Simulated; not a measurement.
KCl (rock salt, space group No. 225), PBE in a plane-wave PAW code, all energies at zero smearing, with the estimated change up to a 700 eV cutoff added, with one set of potentials and settings (totals compare only within such a set). Cell of 2 atoms (1 K, 1 Cl): -2621.226 eV.

```
element             reference phase  E (eV/atom)
-------  --------------------------  -----------
K        Im-3m, 1 atoms in the cell   -1537.7858
Cl        Cmce, 4 atoms in the cell   -1079.4982
```

Formation energy per atom, worked out: (-2621.226 − 1×(-1537.7858) − 1×(-1079.4982))/2 = -1.971 eV/atom (-190 kJ per mol of atoms), at 0 K, without zero-point energy or fitted corrections.

Measured, for comparison: ΔH_f (eV/atom) -2.26 [room temperature; 298 K; as given in arXiv:1811.08952] against -1.97. The calculation is for a static lattice.

Space group Fm-3m (rock salt). Symmetry was held in the PBE relaxation. The references are the lowest solids computed at this level, not always the standard phases (solids in place of the gases).

Potentials: the later of the program's two PAW sets.
